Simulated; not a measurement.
**Question.** CuI (zinc blende, space group No. 216) is relaxed with plane-wave PAW PBE. What lattice parameters of the conventional cell result?

**Answer.** a = 6.079 Å.

**Question.** Is it a metal or does it have a gap at this level?

**Answer.** A gap of 1.10 eV, direct.

Measured, for comparison: gap (eV) 3.12 [temperature not stated; as given in arXiv:2211.14644] against 1.10 (no spin–orbit coupling); a (Å) 6.053 [temperature not stated; as given in arXiv:2305.18931] against 6.079. The calculation is for a static lattice.

Space group F-43m (zinc blende). Symmetry was held in the PBE relaxation. The run is not spin-polarised. Spin–orbit coupling is left out wherever it is not named.

Potentials: the later of the program's two PAW sets.
